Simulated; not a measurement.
# H2Cl (doublet): one geometry, many settings at distance H1–H2 along a hydrogen transfer = 0.880 Å

What do other methods and options give for H2Cl (doublet) at this geometry, and how long do they take?

Method: the settings change from run to run; program: unnamed code, Gaussian basis.

7 further runs of the same task are left out: 7 that didn't finish.

**1. What is computed**

The geometry derives from fragments relaxed apart (PBE0/def2-TZVP) and kept rigid, so it is no stationary point. A hydrogen atom is moved between rigid fragments.

3 atoms, charge 0, spin multiplicity 2.

Atoms are counted from 1 here; the program's logs count them from 0.

Bond lengths: H2–Cl3 1.531 Å.

Geometry (Å):

```xyz
3
charge 0, multiplicity 2
H     0.0000    0.0000   -1.0970
H     0.0000    0.0000   -0.2170
Cl    0.0000    0.0000    1.3140
```

**2. CCSD/def2-TZVP**

in.yaml reads:

```yaml
crystal:
  periodic: [false, false, false]
  atoms:
    - {symbol: H, position_ang: [0.000000, 0.000000, -1.097000]}
    - {symbol: H, position_ang: [0.000000, 0.000000, -0.217000]}
    - {symbol: Cl, position_ang: [0.000000, 0.000000, 1.314000]}
basis:
  gaussian: {orbitals: def2-TZVP}
magnetization: {spin_polarized: true, initial_magnetization: 1}
hamiltonian: {xc: {name: PBE}}
correlation: {method: ccsd, electrons: outside_noble_gas}
accuracy: high
scf: {lower_state_search: full}
output: {forces: true}
```

On the command line:

```
$ dft run in.yaml --threads 1 --pin off --events-out ev --progress --plain --max-ram 2393MiB
```

The program printed (excerpt; [...] marks lines left out):

```text
Functional definition: PBE
  name "PBE"
  cite "Perdew, Burke & Ernzerhof, Phys. Rev. Lett. 77, 3865 (1996) doi:10.1103/PhysRevLett.77.3865"
  parent pbe
[...]
642 factors; integrals over basis functions are off by at most 4.1e-9 eV
[...]
mean field -12547.94070657 eV, -461.1283156668 hartree, gradient 2.1e-8 eV, S^2 0.754855; 9 other end points of the search recorded, 0 dependent functions left out
5 core orbitals not correlated: weight in the atoms' cores, before any rotation towards them, 1.000 or more for the frozen orbitals, at most 0.000 for the correlated occupied ones
reference -12532.46755919 eV, -460.5596879886 hartree; 5, 4 occupied and 39, 40 virtual orbitals, 642 factors
second order -5.74691153 eV of doubles, -0.20749068 eV of singles
cycle   1  -6.36748300 eV  change   -4.1e-1 eV  update   4.5e-2
[...]
cycle  21  -6.54981454 eV  change   5.6e-10 eV  update  5.2e-10
[...]
Total energy: -12539.01737373 eV, -460.8003892334 hartree
Atom 0 at     0.000000     0.000000    -1.097000 Å, force    -0.000000    -0.000000     0.353549 eV/Å
Atom 1 at     0.000000     0.000000    -0.217000 Å, force    -0.000000     0.000000    -0.750262 eV/Å
Atom 2 at     0.000000     0.000000     1.314000 Å, force    -0.000000    -0.000000     0.396714 eV/Å
Dipole moment:     0.000000     0.000000    -0.269048 e Å
```

Run time: 12 s. Hardware: 1 thread of Intel Xeon Platinum 8375C at 2.90GHz, shared host.

From the report: ⟨S²⟩ of the determinant 0.755 (pure doublet: 0.75); correlation -6.5498 eV; T1 0.014; largest double amplitude 0.06. The orbitals are Kohn-Sham ones, so correlation energy and T1 don't compare with those on Hartree-Fock orbitals.

**3. CCSDT(Q) on ROHF/def2-mTZVP**

in.yaml reads:

```yaml
crystal:
  periodic: [false, false, false]
  atoms:
    - {symbol: H, position_ang: [0.000000, 0.000000, -1.097000]}
    - {symbol: H, position_ang: [0.000000, 0.000000, -0.217000]}
    - {symbol: Cl, position_ang: [0.000000, 0.000000, 1.314000]}
basis:
  gaussian: {orbitals: def2-mTZVP}
magnetization: {spin_polarized: false, initial_magnetization: 1}
correlation: {method: ccsdt_q, electrons: valence}
accuracy: high
scf: {omitted_lower_state_checks: [cluster_reference]}
output: {forces: true}
```

Launched as before.

The program printed (excerpt; [...] marks lines left out):

```text
Functional definition: HF
  name "HF"
  cite "Fock, Z. Phys. 61, 126 (1930) doi:10.1007/BF01340294"
  parent pbe
[...]
425 factors; integrals over basis functions are off by at most 3.9e-9 eV
[...]
mean field -12532.36583853 eV, -460.5559498231 hartree, gradient 2.3e-8 eV, S^2 0.750000; 3 other end points of the search recorded, 0 dependent functions left out
5 core orbitals not correlated: weight in the atoms' cores, before any rotation towards them, 1.000 or more for the frozen orbitals, at most 0.000 for the correlated occupied ones
reference -12532.36583853 eV, -460.5559498231 hartree; 5, 4 occupied and 18, 19 virtual orbitals, 425 factors
second order -4.14310474 eV of doubles, -0.15560060 eV of singles
cycle   1  -4.70928145 eV  change   -4.0e-1 eV  update   5.1e-2
[...]
cycle  21  -4.94759461 eV  change  -4.9e-11 eV  update  5.1e-10
perturbative correction -0.00727517 eV, -0.0002673574 hartree
[...]
Total energy: -12537.32070830 eV, -460.7380379290 hartree
Atom 0 at     0.000000     0.000000    -1.097000 Å, force    -0.000000     0.000000     0.006590 eV/Å
Atom 1 at     0.000000     0.000000    -0.217000 Å, force    -0.000000     0.000000    -0.835285 eV/Å
Atom 2 at     0.000000     0.000000     1.314000 Å, force     0.000000    -0.000000     0.828695 eV/Å
Dipole moment:     0.000000    -0.000000    -0.283889 e Å
Checks for a lower state left out: cluster_reference
```

Wall time 29 s (1 thread of Intel Xeon Platinum 8375C at 2.90GHz, shared host); peak memory 0.44 GiB.

From the report: correlation -4.9549 eV; T1 0.022; largest double amplitude 0.07.

**4. CCSDT(Q) on UHF/cc-pVDZ**

in.yaml reads:

```yaml
crystal:
  periodic: [false, false, false]
  atoms:
    - {symbol: H, position_ang: [0.000000, 0.000000, -1.097000]}
    - {symbol: H, position_ang: [0.000000, 0.000000, -0.217000]}
    - {symbol: Cl, position_ang: [0.000000, 0.000000, 1.314000]}
basis:
  gaussian: {orbitals: cc-pVDZ}
magnetization: {spin_polarized: true, initial_magnetization: 1}
correlation: {method: ccsdt_q, electrons: valence, diis_vectors: 1}
output: {forces: true}
```

Launched as before.

The program printed (excerpt; [...] marks lines left out):

```text
Functional definition: HF
  name "HF"
  cite "Fock, Z. Phys. 61, 126 (1930) doi:10.1007/BF01340294"
  parent pbe
[...]
473 factors; integrals over basis functions are off by at most 2.4e-7 eV
[...]
mean field -12532.69714613 eV, -460.5681251529 hartree, gradient 2.7e-6 eV, S^2 0.788813; 1 other end points of the search recorded, 0 dependent functions left out
determinant -12532.69714613 eV, -460.5681251529 hartree, with singles and doubles -12537.43587298 eV, -460.7422701528 hartree
determinant -12531.22922229 eV, -460.5141799469 hartree, with singles and doubles -12535.89847206 eV, -460.6857717111 hartree
5 core orbitals not correlated: weight in the atoms' cores, before any rotation towards them, 1.000 or more for the frozen orbitals, at most 0.000 for the correlated occupied ones
reference -12532.69714613 eV, -460.5681251529 hartree; 5, 4 occupied and 18, 19 virtual orbitals, 473 factors
second order -4.10533882 eV of doubles, -0.00000000 eV of singles
cycle   1  -4.55820485 eV  change   -4.5e-1 eV  update   5.0e-2
[...]
cycle  20  -4.82084049 eV  change   -2.8e-7 eV  update   4.6e-7
perturbative correction -0.00669770 eV, -0.0002461360 hartree
[...]
Total energy: -12537.52468432 eV, -460.7455339093 hartree
Atom 0 at     0.000000     0.000000    -1.097000 Å, force     0.000000     0.000000     0.052372 eV/Å
Atom 1 at     0.000000     0.000000    -0.217000 Å, force     0.000000     0.000000    -0.568998 eV/Å
Atom 2 at     0.000000     0.000000     1.314000 Å, force    -0.000000     0.000000     0.516626 eV/Å
Dipole moment:     0.000000     0.000000    -0.253617 e Å
```

It took 21 s on 1 thread of Intel Xeon Platinum 8375C at 2.90GHz, shared host; peak memory 0.3 GiB.

From the report: ⟨S²⟩ of the determinant 0.789 (pure doublet: 0.75); correlation -4.8275 eV; T1 0.013; largest double amplitude 0.07.

**5. CCSDT(Q)/def2-mTZVP**

in.yaml reads:

```yaml
crystal:
  periodic: [false, false, false]
  atoms:
    - {symbol: H, position_ang: [0.000000, 0.000000, -1.097000]}
    - {symbol: H, position_ang: [0.000000, 0.000000, -0.217000]}
    - {symbol: Cl, position_ang: [0.000000, 0.000000, 1.314000]}
basis:
  gaussian: {orbitals: def2-mTZVP}
magnetization: {spin_polarized: false, initial_magnetization: 1}
hamiltonian: {xc: {name: r2SCAN}}
correlation: {method: ccsdt_q, electrons: all}
scf: {lower_state_search: light}
```

Same command.

The program printed (excerpt; [...] marks lines left out):

```text
Functional definition: r2SCAN
  name "r2SCAN"
  cite "Furness, Kaplan, Ning, Perdew & Sun, J. Phys. Chem. Lett. 11, 8208 (2020) doi:10.1021/acs.jpclett.0c02405"
  cite "Furness, Kaplan, Ning, Perdew & Sun, J. Phys. Chem. Lett. 11, 9248 (2020) doi:10.1021/acs.jpclett.0c03077"
  parent r2scan
[...]
397 factors; integrals over basis functions are off by at most 2.2e-7 eV
[...]
mean field -12551.96127880 eV, -461.2760689710 hartree, gradient 3.0e-6 eV, S^2 0.750000; 3 other end points of the search recorded, 0 dependent functions left out
reference -12532.21360459 eV, -460.5503553291 hartree; 10, 9 occupied and 18, 19 virtual orbitals, 397 factors
second order -4.97187318 eV of doubles, -0.29022521 eV of singles
cycle   1  -5.55225760 eV  change   -2.9e-1 eV  update   4.6e-2
[...]
cycle  12  -5.79333572 eV  change   -9.3e-7 eV  update   1.2e-6
perturbative correction -0.00770621 eV, -0.0002831982 hartree
Total energy: -12538.01464653 eV, -460.7635396883 hartree
```

It took 26 s on 1 thread of Intel Xeon Platinum 8375C at 2.90GHz, shared host; peak memory 0.59 GiB.

From the report: correlation -5.8010 eV; T1 0.015; largest double amplitude 0.07. The orbitals are Kohn-Sham ones, so correlation energy and T1 don't compare with those on Hartree-Fock orbitals.

**6. The runs in one table**

```csv
level,correlated,functions,energy (eV),time
CCSD/def2-TZVP (on PBE orbitals),outside noble gas,49,-12539.0174,12 s
CCSDT(Q) on ROHF/def2-mTZVP,valence,28,-12537.3207,29 s
CCSDT(Q) on UHF/cc-pVDZ,valence,28,-12537.5247,21 s
CCSDT(Q)/def2-mTZVP (on r2SCAN orbitals),all,28,-12538.0146,26 s
```

**7. Results**

| quantity | value |
| --- | --- |
| runs | 4 |
| quickest | CCSD/def2-TZVP (on PBE orbitals), 12 s |
| slowest | CCSDT(Q) on ROHF/def2-mTZVP, 29 s |

**Reading.** Total energies in different bases, with other cores or another treatment of relativity can't be set against each other. CCSDT(Q) on ROHF/def2-mTZVP took 2 times as long as CCSD/def2-TZVP (on PBE orbitals); the jobs differ in more than the method.
